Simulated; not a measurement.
CdS (wurtzite, P6_3mc), plane-wave PAW PBE, all energies at zero smearing, with the estimated change up to a 700 eV cutoff added, with one set of potentials and settings (totals compare only within such a set). Cell of 4 atoms (2 Cd, 2 S): -18315.668 eV.

| element | reference phase | E (eV/atom) |
|---|---|---|
| Cd | P6_3/mmc, 2 atoms in the cell | -8254.4547 |
| S | Fddd, 32 atoms in the cell | -902.0599 |

Formation energy per atom, worked out: (-18315.668 − 2×(-8254.4547) − 2×(-902.0599))/4 = -0.660 eV/atom (-64 kJ per mol of atoms), at 0 K, without zero-point energy or fitted corrections.

Measured, for comparison: ΔH_f (eV/atom) -0.78 [room temperature; 298 K; as given in Yubo Zhang, Daniil A. Kitchaev, Julia Yang et al., npj Computational Materials (2018), doi:10.1038/s41524-018-0065-z] against -0.66. The calculation is for a static lattice.

Symmetry was held in the PBE relaxation. The references are the lowest solids computed at this level, not always the standard phases.

Potentials: the later of the program's two PAW sets.
